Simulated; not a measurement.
# Al₂HCl (triplet): one geometry, many settings at a displaced geometry (v1)

What do other methods and options give for Al₂HCl (triplet) at this geometry, and how long do they take?

Method: the settings change from run to run; program: unnamed code, Gaussian basis.

14 further runs of the same task are left out: 3 that didn't finish, 11 set aside as unsound or not needed.

### 1 The geometry

The geometry is a PBE0/def2-TZVP stationary point (not a proven minimum) with its atoms shifted at random (size 0.040 Å).

4 atoms, charge 0, spin multiplicity 3.

Atoms are counted from 1 here; the program's logs count them from 0.

Bond lengths: Al1–Al2 2.542 Å, Al2–Cl3 2.114 Å, Al2–H4 1.581 Å. Angles: Al1–Al2–Cl3 117.7°, Al1–Al2–H4 123.6°, Cl3–Al2–H4 118.7°.

### 2 CISD/STO-3G

Input file in.yaml:

```yaml
crystal:
  periodic: [false, false, false]
  atoms:
    - {symbol: Al, position_ang: [-0.017610, -0.406703, 2.257984]}
    - {symbol: Al, position_ang: [-0.018443, 0.805280, 0.023182]}
    - {symbol: Cl, position_ang: [0.029521, -0.370978, -1.732689]}
    - {symbol: H, position_ang: [-0.073256, 2.379149, -0.119407]}
basis:
  gaussian: {orbitals: STO-3G}
magnetization: {spin_polarized: false, initial_magnetization: 2}
correlation: {active_space: {ras: {orbitals: [6, 2, 5], electrons: 14, max_holes: 2, max_particles: 2}, fixed_orbitals: true}}
scf: {lower_state_search: full}
output: {forces: true}
```

On the command line:

```bash
dft run in.yaml --threads 1 --pin off --events-out ev --progress --plain --max-ram 2393MiB
```

Output:

```text
Functional definition: HF
  name "HF"
  cite "Fock, Z. Phys. 61, 126 (1930) doi:10.1007/BF01340294"
  parent pbe
  exchange = exact_x
  correlation = 0
293 factors; integrals over basis functions are off by at most 8.8e-5 eV
mean field evaluation 1: about -25389.5548 eV, gradient 1.1e1 eV
mean field evaluation 2: about -25389.5700 eV, gradient 1.1e1 eV
mean field evaluation 4: about -25391.0889 eV, gradient 1.5e0 eV
mean field evaluation 8: about -25391.4024 eV, gradient 3.7e-1 eV
mean field evaluation 16: about -25391.4081 eV, gradient 2.1e-6 eV
mean field evaluation 32: about -25391.3254 eV, gradient 1.2e0 eV
mean field evaluation 64: about -25321.5967 eV, gradient 1.1e2 eV
mean field evaluation 96: about -25390.4953 eV, gradient 3.4e0 eV
mean field evaluation 128: about -25387.9854 eV, gradient 1.7e1 eV
mean field evaluation 160: about -25351.5717 eV, gradient 7.0e1 eV
mean field -25391.40806405 eV, -933.1170354393 hartree, gradient 2.1e-6 eV, S^2 2.000000; 11 other end points of the search recorded, 0 dependent functions left out
reference -25391.40806405 eV, -933.1170354393 hartree; 23, 21 occupied and 5, 7 virtual orbitals, 293 factors
state -25393.16638754 eV, -933.1816526359 hartree
the calculation of the forces begins
Total energy: -25393.16638754 eV, -933.1816526359 hartree
Atom 0 at    -0.017610    -0.406703     2.257984 Å, force     0.003083     1.227883    -2.364701 eV/Å
Atom 1 at    -0.018443     0.805280     0.023182 Å, force    -0.059030     0.143418     2.647151 eV/Å
Atom 2 at     0.029521    -0.370978    -1.732689 Å, force     0.000610     0.062759    -0.151601 eV/Å
Atom 3 at    -0.073256     2.379149    -0.119407 Å, force     0.055337    -1.434060    -0.130850 eV/Å
Dipole moment:    -0.010004     0.022610     1.167521 e Å
```

It took 1.8 s on 1 thread of Arm Neoverse N1, shared host.

From the report: 8,539 determinants.

### 3 CCSD on UHF/STO-3G

Input file in.yaml:

```yaml
crystal:
  periodic: [false, false, false]
  atoms:
    - {symbol: Al, position_ang: [-0.017610, -0.406703, 2.257984]}
    - {symbol: Al, position_ang: [-0.018443, 0.805280, 0.023182]}
    - {symbol: Cl, position_ang: [0.029521, -0.370978, -1.732689]}
    - {symbol: H, position_ang: [-0.073256, 2.379149, -0.119407]}
basis:
  gaussian: {orbitals: STO-3G}
magnetization: {spin_polarized: true, initial_magnetization: 2}
hamiltonian: {pseudopotentials: {relativity: none}}
correlation: {method: ccsd, electrons: all}
scf: {lower_state_search: off}
```

Same command.

Output (excerpt; [...] marks lines left out):

```text
Functional definition: HF
  name "HF"
  cite "Fock, Z. Phys. 61, 126 (1930) doi:10.1007/BF01340294"
  parent pbe
[...]
293 factors; integrals over basis functions are off by at most 8.8e-5 eV
[...]
mean field -25391.49569042 eV, -933.1202556492 hartree, gradient 7.7e-6 eV, S^2 2.019526; 0 other end points of the search recorded, 0 dependent functions left out
reference -25391.49569042 eV, -933.1202556492 hartree; 23, 21 occupied and 5, 7 virtual orbitals, 293 factors
second order -1.47187532 eV of doubles, -0.00000000 eV of singles
cycle   1  -1.76587494 eV  change   -2.9e-1 eV  update   7.5e-2
[...]
cycle  11  -2.10203979 eV  change   -9.0e-7 eV  update   1.5e-5
Total energy: -25393.59773021 eV, -933.1975041865 hartree
Checks for a lower state left out: stability, starts, cluster_reference, orbital_swaps, neighbouring_geometries, increment
```

Wall time 1.1 s (1 thread of Arm Neoverse N1, shared host).

From the report: ⟨S²⟩ of the determinant 2.020 (pure triplet: 2.00); correlation -2.1020 eV; T1 0.022; largest double amplitude 0.12.

### 4 BCCD on UHF/cc-pVDZ

Changes to in.yaml since step 3:

```diff
@@ -8,6 +8,5 @@
 basis:
-  gaussian: {orbitals: STO-3G}
+  gaussian: {orbitals: cc-pVDZ, fitting: {mean_field: def2-universal-jkfit}}
 magnetization: {spin_polarized: true, initial_magnetization: 2}
-hamiltonian: {pseudopotentials: {relativity: none}}
-correlation: {method: ccsd, electrons: all}
-scf: {lower_state_search: off}
+correlation: {method: bccd, electrons: outside_noble_gas, diis_vectors: 4}
+output: {forces: true}
```

The command is unchanged.

Output (excerpt; [...] marks lines left out):

```text
Functional definition: HF
  name "HF"
  cite "Fock, Z. Phys. 61, 126 (1930) doi:10.1007/BF01340294"
  parent pbe
[...]
402 factors; integrals over basis functions are off by at most 3.9e-1 eV
[...]
mean field -25685.98009609 eV, -943.9423579485 hartree, gradient 2.6e-6 eV, S^2 2.016678; 10 other end points of the search recorded, 0 dependent functions left out
determinant -25685.98009609 eV, -943.9423579485 hartree, with singles and doubles -25693.01650387 eV, -944.2009411653 hartree
determinant -25685.60695514 eV, -943.9286452718 hartree, with singles and doubles -25692.55662852 eV, -944.1840410577 hartree
determinant -25684.07625359 eV, -943.8723930272 hartree, with singles and doubles -25691.07521163 eV, -944.1295999913 hartree
determinant -25682.86764726 eV, -943.8279775639 hartree, with singles and doubles -25690.21479465 eV, -944.0979802502 hartree
[...]
15 core orbitals not correlated: weight in the atoms' cores, before any rotation towards them, 1.000 or more for the frozen orbitals, at most 0.000 for the correlated occupied ones
reference -25685.98009609 eV, -943.9423579485 hartree; 8, 6 occupied and 36, 38 virtual orbitals, 402 factors
second order -6.03511963 eV of doubles, -0.00000000 eV of singles
cycle   1  -7.03624051 eV  change    1.4e-3 eV  update   7.8e-3
[...]
cycle  17  -7.03357546 eV  change    2.8e-8 eV  update   2.1e-7
[...]
Total energy: -25693.01367155 eV, -944.2008370793 hartree
Atom 0 at    -0.017610    -0.406703     2.257984 Å, force     0.004911    -0.090810     0.184522 eV/Å
Atom 1 at    -0.018443     0.805280     0.023182 Å, force    -0.030565     0.377601     0.202388 eV/Å
Atom 2 at     0.029521    -0.370978    -1.732689 Å, force     0.019125    -0.329040    -0.436842 eV/Å
Atom 3 at    -0.073256     2.379149    -0.119407 Å, force     0.006528     0.042248     0.049931 eV/Å
Dipole moment:    -0.002588     0.014974     0.460111 e Å
```

It took 25 s on 1 thread of Arm Neoverse N1, shared host.

From the report: ⟨S²⟩ of the determinant 2.017 (pure triplet: 2.00); correlation -7.0336 eV; largest double amplitude 0.08.

### 5 CCSD(T) on ROHF/def2-SVP

Input file in.yaml:

```yaml
crystal:
  periodic: [false, false, false]
  atoms:
    - {symbol: Al, position_ang: [-0.017610, -0.406703, 2.257984]}
    - {symbol: Al, position_ang: [-0.018443, 0.805280, 0.023182]}
    - {symbol: Cl, position_ang: [0.029521, -0.370978, -1.732689]}
    - {symbol: H, position_ang: [-0.073256, 2.379149, -0.119407]}
basis:
  gaussian: {orbitals: def2-SVP}
magnetization: {spin_polarized: false, initial_magnetization: 2}
hamiltonian: {pseudopotentials: {relativity: scalar}}
correlation: {method: ccsd_t, electrons: outside_noble_gas}
scf: {lower_state_search: off}
```

Launched as before.

Output (excerpt; [...] marks lines left out):

```text
Functional definition: HF
  name "HF"
  cite "Fock, Z. Phys. 61, 126 (1930) doi:10.1007/BF01340294"
  parent pbe
[...]
527 factors; integrals over basis functions are off by at most 1.1e-3 eV
[...]
mean field -25733.06413317 eV, -945.6726643968 hartree, gradient 1.6e-6 eV, S^2 2.000000; 0 other end points of the search recorded, 0 dependent functions left out
15 core orbitals not correlated: weight in the atoms' cores, before any rotation towards them, 1.000 or more for the frozen orbitals, at most 0.000 for the correlated occupied ones
reference -25733.06413317 eV, -945.6726643968 hartree; 8, 6 occupied and 36, 38 virtual orbitals, 527 factors
second order -5.94054280 eV of doubles, -0.03512068 eV of singles
cycle   1  -6.62808057 eV  change   -6.5e-1 eV  update   7.8e-2
[...]
cycle  12  -6.94904394 eV  change    1.0e-6 eV  update   1.0e-5
perturbative correction -0.18221729 eV, -0.0066963619 hartree
Total energy: -25740.19539441 eV, -945.9347334134 hartree
Relativity: scalar
Checks for a lower state left out: stability, starts, cluster_reference, orbital_swaps, neighbouring_geometries, increment
```

It took 2.9 s on 1 thread of Arm Neoverse N1, shared host.

From the report: correlation -7.1313 eV; T1 0.032; largest double amplitude 0.08.

### 6 BCCD(T) on ROHF/cc-pVDZ

Changes to in.yaml since step 5:

```diff
@@ -8,6 +8,6 @@
 basis:
-  gaussian: {orbitals: def2-SVP}
+  gaussian: {orbitals: cc-pVDZ}
 magnetization: {spin_polarized: false, initial_magnetization: 2}
-hamiltonian: {pseudopotentials: {relativity: scalar}}
-correlation: {method: ccsd_t, electrons: outside_noble_gas}
+correlation: {method: bccd_t, electrons: outside_noble_gas}
 scf: {lower_state_search: off}
+output: {forces: true}
```

Same command.

Output (excerpt; [...] marks lines left out):

```text
Functional definition: HF
  name "HF"
  cite "Fock, Z. Phys. 61, 126 (1930) doi:10.1007/BF01340294"
  parent pbe
[...]
600 factors; integrals over basis functions are off by at most 8.8e-4 eV
[...]
mean field -25685.89363522 eV, -943.9391805704 hartree, gradient 3.7e-6 eV, S^2 2.000000; 0 other end points of the search recorded, 0 dependent functions left out
15 core orbitals not correlated: weight in the atoms' cores, before any rotation towards them, 1.000 or more for the frozen orbitals, at most 0.000 for the correlated occupied ones
reference -25685.89363522 eV, -943.9391805704 hartree; 8, 6 occupied and 36, 38 virtual orbitals, 600 factors
second order -6.06652839 eV of doubles, -0.04454445 eV of singles
cycle   1  -6.81530607 eV  change   -7.0e-1 eV  update   8.1e-2
[...]
cycle  19  -7.12071303 eV  change    7.0e-8 eV  update   1.7e-7
perturbative correction -0.19173987 eV, -0.0070463103 hartree
[...]
Total energy: -25693.20608812 eV, -944.2079082580 hartree
Atom 0 at    -0.017610    -0.406703     2.257984 Å, force     0.004801    -0.102167     0.205057 eV/Å
Atom 1 at    -0.018443     0.805280     0.023182 Å, force    -0.029900     0.380197     0.207357 eV/Å
Atom 2 at     0.029521    -0.370978    -1.732689 Å, force     0.019891    -0.351973    -0.464257 eV/Å
Atom 3 at    -0.073256     2.379149    -0.119407 Å, force     0.005207     0.073943     0.051843 eV/Å
Dipole moment:    -0.002348     0.006489     0.445769 e Å
Checks for a lower state left out: starts, cluster_reference, orbital_swaps, neighbouring_geometries, increment
```

Run time: 19 s. Hardware: 1 thread of Arm Neoverse N1, shared host; peak memory 0.27 GiB.

From the report: correlation -7.3125 eV; largest double amplitude 0.08.

### 7 CCSDT(Q)/B on UHF/6-31G

Changes to in.yaml since step 6:

```diff
@@ -8,6 +8,5 @@
 basis:
-  gaussian: {orbitals: cc-pVDZ}
-magnetization: {spin_polarized: false, initial_magnetization: 2}
-correlation: {method: bccd_t, electrons: outside_noble_gas}
-scf: {lower_state_search: off}
+  gaussian: {orbitals: 6-31G}
+magnetization: {spin_polarized: true, initial_magnetization: 2}
+correlation: {method: ccsdt_q_b, electrons: valence}
 output: {forces: true}
```

The command is unchanged.

Output (excerpt; [...] marks lines left out):

```text
Functional definition: HF
  name "HF"
  cite "Fock, Z. Phys. 61, 126 (1930) doi:10.1007/BF01340294"
  parent pbe
[...]
824 factors; integrals over basis functions are off by at most 1.8e-7 eV
[...]
mean field -25683.20723713 eV, -943.8404572615 hartree, gradient 1.6e-6 eV, S^2 2.009312; 8 other end points of the search recorded, 0 dependent functions left out
determinant -25683.20723713 eV, -943.8404572615 hartree, with singles and doubles -25686.24056166 eV, -943.9519298818 hartree
determinant -25682.84190026 eV, -943.8270313791 hartree, with singles and doubles -25685.75955776 eV, -943.9342533144 hartree
determinant -25681.21394744 eV, -943.7672052165 hartree, with singles and doubles -25684.23450723 eV, -943.8782087411 hartree
determinant -25680.14980930 eV, -943.7280988611 hartree, with singles and doubles -25683.58449423 eV, -943.8543212041 hartree
[...]
15 core orbitals not correlated: weight in the atoms' cores, before any rotation towards them, 1.000 or more for the frozen orbitals, at most 0.000 for the correlated occupied ones
reference -25683.20723713 eV, -943.8404572615 hartree; 8, 6 occupied and 18, 20 virtual orbitals, 824 factors
second order -2.34652164 eV of doubles, -0.00000000 eV of singles
cycle   1  -2.74778216 eV  change   -4.0e-1 eV  update   8.3e-2
[...]
cycle  25  -3.13314089 eV  change    1.1e-8 eV  update   2.0e-7
perturbative correction -0.00196760 eV, -0.0000723079 hartree
[...]
Total energy: -25686.34234562 eV, -943.9556703733 hartree
Atom 0 at    -0.017610    -0.406703     2.257984 Å, force     0.003787    -0.174724     0.363798 eV/Å
Atom 1 at    -0.018443     0.805280     0.023182 Å, force    -0.045700     0.838533     1.418709 eV/Å
Atom 2 at     0.029521    -0.370978    -1.732689 Å, force     0.053536    -1.187957    -1.769750 eV/Å
Atom 3 at    -0.073256     2.379149    -0.119407 Å, force    -0.011623     0.524148    -0.012757 eV/Å
Dipole moment:    -0.007845     0.080674     0.727078 e Å
```

Wall time 3.5 min (1 thread of Arm Neoverse N1, shared host); peak memory 1.2 GiB.

From the report: ⟨S²⟩ of the determinant 2.009 (pure triplet: 2.00); correlation -3.1351 eV; T1 0.029; largest double amplitude 0.10.

### 8 The runs in one table

Where basis and cores are those of an earlier UCCSDT(Q)/cc-pVDZ run (-25693.2580 eV), and the state is the same kind, the miss against it is given.

| level | correlated | functions | energy (eV) | from UCCSDT(Q) (meV) | time |
| --- | --- | --- | --- | --- | --- |
| CISD/STO-3G | valence | 28 | -25393.1664 |  | 1.8 s |
| CCSD on UHF/STO-3G | all | 28 | -25393.5977 |  | 1.1 s |
| BCCD on UHF/cc-pVDZ | outside noble gas | 59 | -25693.0137 | 244.3 | 25 s |
| CCSD(T) on ROHF/def2-SVP (relativity set) | outside noble gas | 59 | -25740.1954 |  | 2.9 s |
| BCCD(T) on ROHF/cc-pVDZ | outside noble gas | 59 | -25693.2061 | 51.9 | 19 s |
| CCSDT(Q)/B on UHF/6-31G | valence | 41 | -25686.3423 |  | 3.5 min |

### 9 Outcome

| quantity | value |
| --- | --- |
| runs | 6 |
| quickest | CCSD on UHF/STO-3G, 1.1 s |
| slowest | CCSDT(Q)/B on UHF/6-31G, 3.5 min |

What this shows: Total energies in different bases, with other cores or another treatment of relativity can't be set against each other. CCSDT(Q)/B on UHF/6-31G took 183 times as long as CCSD on UHF/STO-3G; the jobs differ in more than the method. Among the correlated runs with a miss given, it spans +52 to +244 meV.
